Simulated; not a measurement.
# SiPHCl (quartet): from Hartree-Fock to the top rungs, cc-pVDZ

How much of the correlation energy of SiPHCl (quartet) does each wave-function method recover here?

Computed with an electronic-structure code, Gaussian basis. Level: cc-pVDZ, core rule «outside noble gas», up to 15 orbitals frozen.

Plan: UHF; CCSD(T) on ROHF; CCSD(T) on UHF; BCCD(T) on ROHF; CISD; CCSDT(Q) on ROHF; CCSDT(Q) on UHF.

26 further runs of the same task are left out: 6 for a known fault of the program, 7 that didn't finish, 13 set aside as unsound or not needed.

### Step 1. The geometry

The geometry is a PBE0/def2-TZVP stationary point (not a proven minimum).

4 atoms, charge 0, spin multiplicity 4.

Atoms are counted from 1 here; the program's logs count them from 0.

Bond lengths: Cl1–Si2 2.068 Å, Si2–P3 2.282 Å, P3–H4 1.429 Å. Angles: Cl1–Si2–P3 112.5°, Si2–P3–H4 96.7°.

In the tables R marks a restricted open-shell determinant and U an unrestricted one; energies count from the table's Hartree-Fock row.

### Step 2. UHF

in.yaml

```yaml
crystal:
  periodic: [false, false, false]
  atoms:
    - {symbol: Cl, position_ang: [0.017539, -0.372733, 1.703409]}
    - {symbol: Si, position_ang: [0.019119, 0.850411, 0.036379]}
    - {symbol: P, position_ang: [-0.080618, -0.331858, -1.912861]}
    - {symbol: H, position_ang: [1.327734, -0.387755, -2.147109]}
basis:
  gaussian: {orbitals: cc-pVDZ}
magnetization: {spin_polarized: true, initial_magnetization: 3}
hamiltonian: {xc: hf}
output: {orbitals: {seedname: orbitals}}
```

The run is started by

```bash
dft run in.yaml --threads 1 --pin off --events-out ev --progress --plain --max-ram 2393MiB
```

Standard output:

```text
Functional definition: HF
  name "HF"
  cite "Fock, Z. Phys. 61, 126 (1930) doi:10.1007/BF01340294"
  parent pbe
  exchange = exact_x
  correlation = 0
617 factors; integrals over basis functions are off by at most 8.9e-4 eV
mean field evaluation 1: about -29651.3440 eV, gradient 9.5e0 eV
mean field evaluation 2: about -29651.3839 eV, gradient 9.5e0 eV
mean field evaluation 4: about -29652.6838 eV, gradient 2.1e0 eV
mean field evaluation 8: about -29652.8214 eV, gradient 2.7e-1 eV
mean field -29652.82726571 eV, -1089.7213026065 hartree, gradient 6.8e-5 eV, S^2 3.775512; 0 other end points of the search recorded, 0 dependent functions left out
reference -29652.82726571 eV, -1089.7213026065 hartree; 25, 22 occupied and 34, 37 virtual orbitals, 617 factors
Total energy: -29652.82726571 eV, -1089.7213026065 hartree
```

Wall time 0.66 s (1 thread of Arm Neoverse V2, shared host).

From the report: ⟨S²⟩ of the determinant 3.776 (pure quartet: 3.75).

### Step 3. CCSD(T) on ROHF

Changes to in.yaml since step 2:

```diff
@@ -9,4 +9,4 @@
   gaussian: {orbitals: cc-pVDZ}
-magnetization: {spin_polarized: true, initial_magnetization: 3}
-hamiltonian: {xc: hf}
-output: {orbitals: {seedname: orbitals}}
+magnetization: {spin_polarized: false, initial_magnetization: 3}
+correlation: {method: ccsd_t, electrons: outside_noble_gas}
+output: {forces: true}
```

The command is unchanged.

Standard output (excerpt; [...] marks lines left out):

```text
Functional definition: HF
  name "HF"
  cite "Fock, Z. Phys. 61, 126 (1930) doi:10.1007/BF01340294"
  parent pbe
[...]
617 factors; integrals over basis functions are off by at most 8.9e-4 eV
[...]
mean field -29652.64539616 eV, -1089.7146190241 hartree, gradient 1.8e-6 eV, S^2 3.750000; 0 other end points of the search recorded, 0 dependent functions left out
[...]
15 core orbitals not correlated: weight in the atoms' cores, before any rotation towards them, 1.000 or more for the frozen orbitals, at most 0.000 for the correlated occupied ones
reference -29652.64539616 eV, -1089.7146190241 hartree; 10, 7 occupied and 34, 37 virtual orbitals, 617 factors
second order -7.93800265 eV of doubles, -0.10426975 eV of singles
cycle   1  -8.82349998 eV  change   -7.8e-1 eV  update   8.2e-2
[...]
cycle  17  -9.18190792 eV  change   -5.5e-7 eV  update   5.3e-7
perturbative correction -0.27279039 eV, -0.0100248620 hartree
[...]
Total energy: -29662.10009448 eV, -1090.0620727785 hartree
Atom 0 at     0.017539    -0.372733     1.703409 Å, force    -0.001547    -0.482581     0.672860 eV/Å
Atom 1 at     0.019119     0.850411     0.036379 Å, force     0.030729     0.801601    -0.131702 eV/Å
Atom 2 at    -0.080618    -0.331858    -1.912861 Å, force    -0.265860    -0.312333    -0.502782 eV/Å
Atom 3 at     1.327734    -0.387755    -2.147109 Å, force     0.236677    -0.006686    -0.038375 eV/Å
Dipole moment:     0.102455     0.087881    -0.314136 e Å
```

Run time: 9 s. Hardware: 1 thread of Arm Neoverse V2, shared host.

From the report: correlation -9.4547 eV; T1 0.028; largest double amplitude 0.03.

### Step 4. CCSD(T) on UHF

Changes to in.yaml since step 3:

```diff
@@ -9,3 +9,3 @@
   gaussian: {orbitals: cc-pVDZ}
-magnetization: {spin_polarized: false, initial_magnetization: 3}
+magnetization: {spin_polarized: true, initial_magnetization: 3}
 correlation: {method: ccsd_t, electrons: outside_noble_gas}
```

Same command.

Standard output (excerpt; [...] marks lines left out):

```text
Functional definition: HF
  name "HF"
  cite "Fock, Z. Phys. 61, 126 (1930) doi:10.1007/BF01340294"
  parent pbe
[...]
617 factors; integrals over basis functions are off by at most 8.9e-4 eV
[...]
mean field -29652.82726571 eV, -1089.7213026065 hartree, gradient 2.1e-6 eV, S^2 3.775512; 1 other end points of the search recorded, 0 dependent functions left out
determinant -29652.82726571 eV, -1089.7213026065 hartree, with singles and doubles -29661.83132971 eV, -1090.0521958553 hartree
determinant -29650.38267969 eV, -1089.6314657273 hartree, with singles and doubles -29659.39831210 eV, -1089.9627841075 hartree
15 core orbitals not correlated: weight in the atoms' cores, before any rotation towards them, 1.000 or more for the frozen orbitals, at most 0.000 for the correlated occupied ones
reference -29652.82726571 eV, -1089.7213026065 hartree; 10, 7 occupied and 34, 37 virtual orbitals, 617 factors
second order -7.84703012 eV of doubles, -0.00000000 eV of singles
cycle   1  -9.00483903 eV  change   -7.8e-4 eV  update   2.2e-3
[...]
cycle  12  -9.00635800 eV  change    3.3e-7 eV  update   5.9e-7
perturbative correction -0.26664202 eV, -0.0097989134 hartree
[...]
Total energy: -29662.10026572 eV, -1090.0620790717 hartree
Atom 0 at     0.017539    -0.372733     1.703409 Å, force    -0.001632    -0.482460     0.672586 eV/Å
Atom 1 at     0.019119     0.850411     0.036379 Å, force     0.030811     0.802467    -0.129921 eV/Å
Atom 2 at    -0.080618    -0.331858    -1.912861 Å, force    -0.264892    -0.313361    -0.504238 eV/Å
Atom 3 at     1.327734    -0.387755    -2.147109 Å, force     0.235712    -0.006647    -0.038427 eV/Å
Dipole moment:     0.102473     0.088014    -0.314308 e Å
```

Run time: 9 s. Hardware: 1 thread of Arm Neoverse V2, shared host.

From the report: ⟨S²⟩ of the determinant 3.776 (pure quartet: 3.75); correlation -9.2730 eV; T1 0.022; largest double amplitude 0.03.

### Step 5. BCCD(T) on ROHF

Changes to in.yaml since step 4:

```diff
@@ -9,4 +9,3 @@
   gaussian: {orbitals: cc-pVDZ}
-magnetization: {spin_polarized: true, initial_magnetization: 3}
-correlation: {method: ccsd_t, electrons: outside_noble_gas}
-output: {forces: true}
+magnetization: {spin_polarized: false, initial_magnetization: 3}
+correlation: {method: bccd_t, electrons: outside_noble_gas}
```

Launched as before.

Standard output (excerpt; [...] marks lines left out):

```text
Functional definition: HF
  name "HF"
  cite "Fock, Z. Phys. 61, 126 (1930) doi:10.1007/BF01340294"
  parent pbe
[...]
617 factors; integrals over basis functions are off by at most 8.9e-4 eV
[...]
mean field -29652.64539616 eV, -1089.7146190241 hartree, gradient 1.8e-6 eV, S^2 3.750000; 0 other end points of the search recorded, 0 dependent functions left out
[...]
15 core orbitals not correlated: weight in the atoms' cores, before any rotation towards them, 1.000 or more for the frozen orbitals, at most 0.000 for the correlated occupied ones
reference -29652.64539616 eV, -1089.7146190241 hartree; 10, 7 occupied and 34, 37 virtual orbitals, 617 factors
second order -7.93800265 eV of doubles, -0.10426975 eV of singles
cycle   1  -8.85474639 eV  change   -8.1e-1 eV  update   8.2e-2
[...]
cycle  14  -9.17431557 eV  change    1.6e-5 eV  update   1.0e-5
perturbative correction -0.28306619 eV, -0.0104024906 hartree
Total energy: -29662.10277793 eV, -1090.0621713934 hartree
```

Wall time 3.3 s (1 thread of Arm Neoverse V2, shared host).

From the report: correlation -9.4574 eV; largest double amplitude 0.03.

### Step 6. CISD

Changes to in.yaml since step 5:

```diff
@@ -10,2 +10,2 @@
 magnetization: {spin_polarized: false, initial_magnetization: 3}
-correlation: {method: bccd_t, electrons: outside_noble_gas}
+correlation: {active_space: {ras: {orbitals: [7, 3, 34], electrons: 17, max_holes: 2, max_particles: 2}, fixed_orbitals: true}}
```

Same command.

Standard output:

```text
Functional definition: HF
  name "HF"
  cite "Fock, Z. Phys. 61, 126 (1930) doi:10.1007/BF01340294"
  parent pbe
  exchange = exact_x
  correlation = 0
617 factors; integrals over basis functions are off by at most 8.9e-4 eV
mean field evaluation 1: about -29651.3426 eV, gradient 1.2e1 eV
mean field evaluation 2: about -29651.3787 eV, gradient 1.2e1 eV
mean field evaluation 4: about -29652.5217 eV, gradient 2.0e0 eV
mean field evaluation 8: about -29652.6370 eV, gradient 4.5e-1 eV
mean field evaluation 16: about -29652.6454 eV, gradient 1.8e-6 eV
mean field -29652.64539616 eV, -1089.7146190241 hartree, gradient 1.8e-6 eV, S^2 3.750000; 0 other end points of the search recorded, 0 dependent functions left out
reference -29652.64539616 eV, -1089.7146190241 hartree; 25, 22 occupied and 34, 37 virtual orbitals, 617 factors
state -29660.77767263 eV, -1090.0134746719 hartree
Total energy: -29660.77767263 eV, -1090.0134746719 hartree
```

It took 27 s on 1 thread of Arm Neoverse V2, shared host.

From the report: 741,574 determinants.

### Step 7. CCSDT(Q) on ROHF

Changes to in.yaml since step 6:

```diff
@@ -10,2 +10,2 @@
 magnetization: {spin_polarized: false, initial_magnetization: 3}
-correlation: {active_space: {ras: {orbitals: [7, 3, 34], electrons: 17, max_holes: 2, max_particles: 2}, fixed_orbitals: true}}
+correlation: {method: ccsdt_q, electrons: outside_noble_gas}
```

Launched as before.

Standard output (excerpt; [...] marks lines left out):

```text
Functional definition: HF
  name "HF"
  cite "Fock, Z. Phys. 61, 126 (1930) doi:10.1007/BF01340294"
  parent pbe
[...]
1146 factors; integrals over basis functions are off by at most 1.6e-7 eV
[...]
mean field -29652.64555996 eV, -1089.7146250434 hartree, gradient 1.7e-6 eV, S^2 3.750000; 0 other end points of the search recorded, 0 dependent functions left out
[...]
15 core orbitals not correlated: weight in the atoms' cores, before any rotation towards them, 1.000 or more for the frozen orbitals, at most 0.000 for the correlated occupied ones
reference -29652.64555996 eV, -1089.7146250434 hartree; 10, 7 occupied and 34, 37 virtual orbitals, 1146 factors
second order -7.93802779 eV of doubles, -0.10426943 eV of singles
cycle   1  -8.82351130 eV  change   -7.8e-1 eV  update   9.4e-2
[...]
cycle  21  -9.49580985 eV  change   -8.2e-7 eV  update   8.7e-7
perturbative correction -0.02067504 eV, -0.0007597937 hartree
Total energy: -29662.16204485 eV, -1090.0643494127 hartree
```

Run time: 3.7 min. Hardware: 1 thread of Arm Neoverse V2, shared host; peak memory 1.5 GiB.

From the report: correlation -9.5165 eV; T1 0.031; largest double amplitude 0.04.

### Step 8. CCSDT(Q) on UHF

Changes to in.yaml since step 7:

```diff
@@ -9,3 +9,3 @@
   gaussian: {orbitals: cc-pVDZ}
-magnetization: {spin_polarized: false, initial_magnetization: 3}
+magnetization: {spin_polarized: true, initial_magnetization: 3}
 correlation: {method: ccsdt_q, electrons: outside_noble_gas}
```

Launched as before.

Standard output (excerpt; [...] marks lines left out):

```text
Functional definition: HF
  name "HF"
  cite "Fock, Z. Phys. 61, 126 (1930) doi:10.1007/BF01340294"
  parent pbe
[...]
1146 factors; integrals over basis functions are off by at most 1.6e-7 eV
[...]
mean field -29652.82742900 eV, -1089.7213086075 hartree, gradient 2.0e-6 eV, S^2 3.775512; 1 other end points of the search recorded, 0 dependent functions left out
determinant -29652.82742900 eV, -1089.7213086075 hartree, with singles and doubles -29661.83150328 eV, -1090.0522022339 hartree
determinant -29650.38286216 eV, -1089.6314724329 hartree, with singles and doubles -29659.39849501 eV, -1089.9627908292 hartree
15 core orbitals not correlated: weight in the atoms' cores, before any rotation towards them, 1.000 or more for the frozen orbitals, at most 0.000 for the correlated occupied ones
reference -29652.82742900 eV, -1089.7213086075 hartree; 10, 7 occupied and 34, 37 virtual orbitals, 1146 factors
second order -7.84705446 eV of doubles, -0.00000000 eV of singles
cycle   1  -8.64025334 eV  change   -7.9e-1 eV  update   9.4e-2
[...]
cycle  21  -9.31474463 eV  change   -9.3e-7 eV  update   9.4e-7
perturbative correction -0.02195657 eV, -0.0008068889 hartree
Total energy: -29662.16413020 eV, -1090.0644260478 hartree
```

Run time: 3.3 min. Hardware: 1 thread of Arm Neoverse V2, shared host; peak memory 1.2 GiB.

From the report: ⟨S²⟩ of the determinant 3.776 (pure quartet: 3.75); correlation -9.3367 eV; T1 0.024; largest double amplitude 0.04.

### Step 9. The ladder

The yardstick is UCCSDT(Q), where the cluster series has nearly closed. Rows without a time come out of other runs: HF, MP2 and CCSD of CCSD(T), CCSDT of CCSDT(Q). The times of RCCSD(T), UCCSD(T) include forces.

Differences are taken before rounding.

```csv
method,energy from the lowest RHF (kcal/mol),from UCCSDT(Q) (kcal/mol),time
RHF,0.00,+219.51,
UHF,-4.19,+215.31,
RMP2,-185.46,+34.05,
UMP2,-185.15,+34.36,
CISD,-187.53,+31.97,27 s
RCCSD,-211.74,+7.77,
UCCSD,-211.89,+7.62,
RCCSD(T),-218.03,+1.48,9 s
UCCSD(T),-218.03,+1.47,9 s
BCCD(T),-218.09,+1.41,3.3 s
RCCSDT,-218.98,+0.52,
UCCSDT,-219.00,+0.51,
RCCSDT(Q),-219.46,+0.05,3.7 min
UCCSDT(Q),-219.51,0,3.3 min
```

Among the levels timed on like hardware and quicker than the yardstick, those that no quicker one beats, quickest first: BCCD(T) (3.3 s, +1.41 kcal/mol).

With the free atoms at the same levels and basis (separate runs), the atomisation energy is 7.040 eV at UCCSDT(Q), 7.008 eV at RCCSD(T), 7.007 eV at UCCSD(T), 5.244 eV at RHF.

### Step 10. Summary of results

```
                         quantity                      value
   UCCSDT(Q) below the RHF energy                 -9.5187 eV
              RMP2 from UCCSDT(Q)            +34.05 kcal/mol
              UMP2 from UCCSDT(Q)            +34.36 kcal/mol
             RCCSD from UCCSDT(Q)             +7.77 kcal/mol
          RCCSD(T) from UCCSDT(Q)             +1.48 kcal/mol
          UCCSD(T) from UCCSDT(Q)             +1.47 kcal/mol
         RCCSDT(Q) from UCCSDT(Q)             +0.05 kcal/mol
levels within 1 kcal/mol (43 meV)  RCCSDT, UCCSDT, RCCSDT(Q)
                    T1 diagnostic                      0.028
```

What this shows: RCCSD(T) lands +1.48 kcal/mol from the yardstick (0.7 % of the correlation energy). These misses are within one basis, not against nature; the frozen cores of restricted and unrestricted runs differ, which can shift their rows.

For cost: BCCD(T) gets within 1.41 kcal/mol in 3.3 s, where UCCSDT(Q) took 3.3 min.
